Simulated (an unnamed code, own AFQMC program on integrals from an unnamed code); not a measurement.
**HO2 (doublet): AFQMC on the coupled-cluster ladder at distance O1–O2 = 4.349 Å, cc-pVDZ**

How near does AFQMC come to the top of the ladder for HO2 (doublet)?

The runs use the unnamed code, Gaussian basis, and an in-house AFQMC program on its integrals; all values are calculated; cc-pVDZ, frozen cores.

To be run: PBE (unrestricted); r2SCAN (unrestricted); PBE0 (unrestricted); B3LYP (unrestricted); wB97M-V (unrestricted); B2PLYP (unrestricted); CCSD(T) on UHF; CCSDT(Q) on UHF; Phaseless AFQMC, CISD trial on UHF; CCSD(T) on ROHF; Phaseless AFQMC, CISD trial on ROHF.

6 further runs of the same task are left out: 2 for a known fault of the program, 4 that didn't finish.

## 1. The system

The geometry derives from a PBE0/def2-TZVP stationary point (not a proven minimum). One bond is set to the value named and the two fragments are kept rigid.

3 atoms, charge 0, spin multiplicity 2.

Atoms are counted from 1 here; the program's logs count them from 0.

Bond lengths: O1–H3 0.975 Å.

## 2. PBE (unrestricted)

in.yaml

```yaml
crystal:
  periodic: [false, false, false]
  atoms:
    - {symbol: O, position_ang: [0.000000, -0.469334, 1.315410]}
    - {symbol: O, position_ang: [0.000000, 0.037967, -3.003901]}
    - {symbol: H, position_ang: [0.000000, 0.431367, 1.688491]}
basis:
  gaussian: {orbitals: cc-pVDZ}
magnetization: {spin_polarized: true, initial_magnetization: 1}
hamiltonian: {xc: {name: PBE}}
output: {orbitals: {seedname: orbitals}}
```

Run with:

```
> dft run in.yaml --threads 1 --pin off --events-out ev --progress --plain --max-ram 1382MiB
```

Output:

```text
Functional definition: PBE
  name "PBE"
  cite "Perdew, Burke & Ernzerhof, Phys. Rev. Lett. 77, 3865 (1996) doi:10.1103/PhysRevLett.77.3865"
  parent pbe
  parameter kappa = 0.804
  parameter beta = 0.06672455060314922
  exchange = pbe_x(kappa = kappa, mu = beta*pi^2/3)
  correlation = pbe_c(beta = beta)
328 factors; their error is unknown
mean field evaluation 1: about -4074.5382 eV, gradient 5.2e1 eV
mean field evaluation 2: about -3935.4300 eV, gradient 1.4e2 eV
mean field evaluation 4: about -4079.5631 eV, gradient 3.4e1 eV
mean field evaluation 8: about -4079.5624 eV, gradient 3.4e1 eV
mean field evaluation 16: about -4098.7806 eV, gradient 5.2e-2 eV
mean field evaluation 32: about -4098.7600 eV, gradient 2.5e-5 eV
mean field evaluation 64: about -4075.7026 eV, gradient 5.3e1 eV
mean field evaluation 96: about -4098.6203 eV, gradient 6.2e0 eV
mean field evaluation 128: about -4098.7601 eV, gradient 6.3e-4 eV
mean field evaluation 160: about -4098.7601 eV, gradient 4.9e-4 eV
mean field evaluation 192: about -4098.7601 eV, gradient 4.9e-4 eV
mean field evaluation 224: about -4098.7597 eV, gradient 9.8e-2 eV
mean field evaluation 256: about -4098.7584 eV, gradient 8.8e-3 eV
mean field evaluation 288: about -4098.7601 eV, gradient 9.7e-3 eV
mean field evaluation 320: about -4098.7592 eV, gradient 2.0e-2 eV
mean field evaluation 352: about -4098.7591 eV, gradient 9.9e-2 eV
mean field -4098.76010374 eV, -150.6266555732 hartree, gradient 9.0e-6 eV, S^2 1.753045; 25 other end points of the search recorded, 0 dependent functions left out
reference -4098.76012180 eV, -150.6266562369 hartree; 9, 8 occupied and 24, 25 virtual orbitals, 328 factors
Total energy: -4098.76012180 eV, -150.6266562369 hartree
```

Wall time 21 s (1 thread of Arm Neoverse V1, shared host).

From the report: ⟨S²⟩ of the determinant 1.753 (pure doublet: 0.75). The determinant is far from a pure spin state, so its energy mixes those of several spin states (harmless only where they are near-degenerate, as at dissociation).

## 3. r2SCAN (unrestricted)

Changes to in.yaml since step 2:

```diff
@@ -9,3 +9,2 @@
 magnetization: {spin_polarized: true, initial_magnetization: 1}
-hamiltonian: {xc: {name: PBE}}
-output: {orbitals: {seedname: orbitals}}
+hamiltonian: {xc: {name: r2SCAN}}
```

Launched as before.

Output (excerpt; [...] marks lines left out):

```text
Functional definition: r2SCAN
  name "r2SCAN"
  cite "Furness, Kaplan, Ning, Perdew & Sun, J. Phys. Chem. Lett. 11, 8208 (2020) doi:10.1021/acs.jpclett.0c02405"
  cite "Furness, Kaplan, Ning, Perdew & Sun, J. Phys. Chem. Lett. 11, 9248 (2020) doi:10.1021/acs.jpclett.0c03077"
  parent r2scan
[...]
328 factors; their error is unknown
[...]
mean field -4101.52563394 eV, -150.7282869333 hartree, gradient 2.0e-6 eV, S^2 1.755354; 16 other end points of the search recorded, 0 dependent functions left out
reference -4101.52563866 eV, -150.7282871067 hartree; 9, 8 occupied and 24, 25 virtual orbitals, 328 factors
Total energy: -4101.52563866 eV, -150.7282871067 hartree
```

Run time: 38 s. Hardware: 1 thread of Arm Neoverse V1, shared host.

From the report: ⟨S²⟩ of the determinant 1.755 (pure doublet: 0.75). The determinant is far from a pure spin state, so its energy mixes those of several spin states (harmless only where they are near-degenerate, as at dissociation).

## 4. PBE0 (unrestricted)

Changes to in.yaml since step 3:

```diff
@@ -9,2 +9,3 @@
 magnetization: {spin_polarized: true, initial_magnetization: 1}
-hamiltonian: {xc: {name: r2SCAN}}
+hamiltonian: {xc: {name: PBE0}}
+output: {orbitals: {seedname: orbitals}}
```

The command is unchanged.

Output (excerpt; [...] marks lines left out):

```text
Functional definition: PBE0
  name "PBE0"
  cite "Adamo & Barone, J. Chem. Phys. 110, 6158 (1999) doi:10.1063/1.478522"
  cite "Perdew, Burke & Ernzerhof, Phys. Rev. Lett. 77, 3865 (1996) doi:10.1103/PhysRevLett.77.3865"
  parent pbe
[...]
302 factors; integrals over basis functions are off by at most 6.5e-4 eV
[...]
mean field -4099.28507762 eV, -150.6459480074 hartree, gradient 2.7e-6 eV, S^2 1.753861; 12 other end points of the search recorded, 0 dependent functions left out
reference -4099.28509141 eV, -150.6459485139 hartree; 9, 8 occupied and 24, 25 virtual orbitals, 302 factors
Total energy: -4099.28509141 eV, -150.6459485139 hartree
```

Wall time 11 s (1 thread of Arm Neoverse V1, shared host).

From the report: ⟨S²⟩ of the determinant 1.754 (pure doublet: 0.75). The determinant is far from a pure spin state, so its energy mixes those of several spin states (harmless only where they are near-degenerate, as at dissociation).

## 5. B3LYP (unrestricted)

Changes to in.yaml since step 4:

```diff
@@ -9,3 +9,2 @@
 magnetization: {spin_polarized: true, initial_magnetization: 1}
-hamiltonian: {xc: {name: PBE0}}
-output: {orbitals: {seedname: orbitals}}
+hamiltonian: {xc: {name: B3LYP}}
```

Launched as before.

Output (excerpt; [...] marks lines left out):

```text
Functional definition: B3LYP
  name "B3LYP"
  cite "Stephens, Devlin, Chabalowski & Frisch, J. Phys. Chem. 98, 11623 (1994) doi:10.1021/j100096a001"
  cite "Becke, Phys. Rev. A 38, 3098 (1988) doi:10.1103/PhysRevA.38.3098"
  cite "Lee, Yang & Parr, Phys. Rev. B 37, 785 (1988) doi:10.1103/PhysRevB.37.785"
  cite "Vosko, Wilk & Nusair, Can. J. Phys. 58, 1200 (1980) doi:10.1139/p80-159"
[...]
302 factors; integrals over basis functions are off by at most 6.5e-4 eV
[...]
mean field -4103.49529025 eV, -150.8006704679 hartree, gradient 8.7e-7 eV, S^2 1.753618; 10 other end points of the search recorded, 0 dependent functions left out
reference -4103.49543922 eV, -150.8006759421 hartree; 9, 8 occupied and 24, 25 virtual orbitals, 302 factors
Total energy: -4103.49543922 eV, -150.8006759421 hartree
```

Run time: 14 s. Hardware: 1 thread of Arm Neoverse V1, shared host.

From the report: ⟨S²⟩ of the determinant 1.754 (pure doublet: 0.75). The determinant is far from a pure spin state, so its energy mixes those of several spin states (harmless only where they are near-degenerate, as at dissociation).

## 6. wB97M-V (unrestricted)

Changes to in.yaml since step 5:

```diff
@@ -9,2 +9,3 @@
 magnetization: {spin_polarized: true, initial_magnetization: 1}
-hamiltonian: {xc: {name: B3LYP}}
+hamiltonian: {xc: {name: wB97M-V}}
+output: {orbitals: {seedname: orbitals}}
```

The command is unchanged.

Output (excerpt; [...] marks lines left out):

```text
Functional definition: wB97M-V
  name "wB97M-V"
  cite "Mardirossian & Head-Gordon, J. Chem. Phys. 144, 214110 (2016) doi:10.1063/1.4952647"
  cite "Becke, J. Chem. Phys. 107, 8554 (1997) doi:10.1063/1.475007"
  cite "Vydrov & Van Voorhis, J. Chem. Phys. 133, 244103 (2010) doi:10.1063/1.3521275"
  # Of w^i u^j: cxij and so on, Table III.
[...]
  gx(w, u) = 1 - cx + cx01*u + cx10*w
  gss(w, u) = css00 + css04*u^4 + css10*w + css20*w^2 + css43*w^4*u^3
  gos(w, u) = cos00 + cos10*w + (cos20 + cos21*u)*w^2 + (cos60 + cos61*u)*w^6
[...]
      + integral(e_c_pw_mod_opposite_spin*gos(b97_w_opposite, b97_u_opposite)) + vv10(b, c)
302 factors; integrals over basis functions are off by at most 6.5e-4 eV
70 factors; integrals over basis functions are off by at most 1.4e-4 eV
[...]
mean field -4102.24310512 eV, -150.7546535129 hartree, gradient 7.6e-7 eV, S^2 1.754119; 12 other end points of the search recorded, 0 dependent functions left out
reference -4102.24312399 eV, -150.7546542065 hartree; 9, 8 occupied and 24, 25 virtual orbitals, 302 factors
Total energy: -4102.24312399 eV, -150.7546542065 hartree
```

Run time: 77 s. Hardware: 1 thread of Arm Neoverse V1, shared host.

From the report: ⟨S²⟩ of the determinant 1.754 (pure doublet: 0.75). The determinant is far from a pure spin state, so its energy mixes those of several spin states (harmless only where they are near-degenerate, as at dissociation).

## 7. B2PLYP (unrestricted)

Changes to in.yaml since step 6:

```diff
@@ -9,3 +9,3 @@
 magnetization: {spin_polarized: true, initial_magnetization: 1}
-hamiltonian: {xc: {name: wB97M-V}}
-output: {orbitals: {seedname: orbitals}}
+hamiltonian: {xc: {name: B2PLYP}}
+correlation: {electrons: outside_noble_gas}
```

Same command.

Output (excerpt; [...] marks lines left out):

```text
Functional definition: B2PLYP
  name "B2PLYP"
  cite "Grimme, J. Chem. Phys. 124, 034108 (2006) doi:10.1063/1.2148954"
  cite "Becke, Phys. Rev. A 38, 3098 (1988) doi:10.1103/PhysRevA.38.3098"
  cite "Lee, Yang & Parr, Phys. Rev. B 37, 785 (1988) doi:10.1103/PhysRevB.37.785"
[...]
302 factors; integrals over basis functions are off by at most 6.5e-4 eV
[...]
mean field -4098.14170183 eV, -150.6039297221 hartree, gradient 3.9e-12 eV, S^2 1.755301; 8 other end points of the search recorded, 0 dependent functions left out
2 core orbitals not correlated: weight in the atoms' cores, before any rotation towards them, 1.000 or more for the frozen orbitals, at most 0.000 for the correlated occupied ones
reference -4098.14179742 eV, -150.6039332350 hartree; 7, 6 occupied and 24, 25 virtual orbitals, 302 factors
second order -8.03030020 eV of doubles, -0.00000000 eV of singles
Total energy: -4100.30997847 eV, -150.6836124190 hartree
```

Wall time 14 s (1 thread of Arm Neoverse V1, shared host).

From the report: ⟨S²⟩ of the determinant 1.755 (pure doublet: 0.75). The determinant is far from a pure spin state, so its energy mixes those of several spin states (harmless only where they are near-degenerate, as at dissociation).

## 8. CCSD(T) on UHF

Changes to in.yaml since step 7:

```diff
@@ -9,3 +9,2 @@
 magnetization: {spin_polarized: true, initial_magnetization: 1}
-hamiltonian: {xc: {name: B2PLYP}}
-correlation: {electrons: outside_noble_gas}
+correlation: {method: ccsd_t, electrons: outside_noble_gas, hamiltonian_folder: ham}
```

The command is unchanged.

Output (excerpt; [...] marks lines left out):

```text
Functional definition: HF
  name "HF"
  cite "Fock, Z. Phys. 61, 126 (1930) doi:10.1007/BF01340294"
  parent pbe
[...]
302 factors; integrals over basis functions are off by at most 6.5e-4 eV
[...]
mean field -4086.77019855 eV, -150.1860346843 hartree, gradient 1.2e-10 eV, S^2 1.759035; 46 other end points of the search recorded, 0 dependent functions left out
determinant -4086.77019855 eV, -150.1860346843 hartree, with singles and doubles -4094.41473053 eV, -150.4669660530 hartree
determinant -4086.77019057 eV, -150.1860343913 hartree, with singles and doubles -4094.41471946 eV, -150.4669656463 hartree
determinant -4086.77018750 eV, -150.1860342784 hartree, with singles and doubles -4094.41472207 eV, -150.4669657421 hartree
determinant -4086.77015269 eV, -150.1860329991 hartree, with singles and doubles -4094.41469230 eV, -150.4669646480 hartree
[...]
determinant -4086.77015269 eV, -150.1860329991 hartree, with singles and doubles -4094.41484435 eV, -150.4669702359 hartree
determinant -4086.77013963 eV, -150.1860325192 hartree, with singles and doubles -4094.41483337 eV, -150.4669698325 hartree
determinant -4086.76883004 eV, -150.1859843925 hartree, with singles and doubles -4094.41363748 eV, -150.4669258843 hartree
determinant -4086.76610717 eV, -150.1858843291 hartree, with singles and doubles -4094.41096461 eV, -150.4668276580 hartree
2 core orbitals not correlated: weight in the atoms' cores, before any rotation towards them, 1.000 or more for the frozen orbitals, at most 0.000 for the correlated occupied ones
reference -4086.77019855 eV, -150.1860346843 hartree; 7, 6 occupied and 24, 25 virtual orbitals, 302 factors
second order -6.83340966 eV of doubles, -0.00000000 eV of singles
cycle   1  -7.64469050 eV  change   -6.1e-6 eV  update   5.5e-6
perturbative correction -0.06777078 eV, -0.0024905303 hartree
Total energy: -4094.48265983 eV, -150.4694624087 hartree
```

Wall time 15 s (1 thread of Arm Neoverse V1, shared host).

From the report: ⟨S²⟩ of the determinant 1.759 (pure doublet: 0.75); correlation -7.7125 eV; T1 0.005; largest double amplitude 0.05. The determinant is far from a pure spin state, so its energy mixes those of several spin states (harmless only where they are near-degenerate, as at dissociation).

This run also writes the integrals to the folder ham.

[end of part 1 of 2]
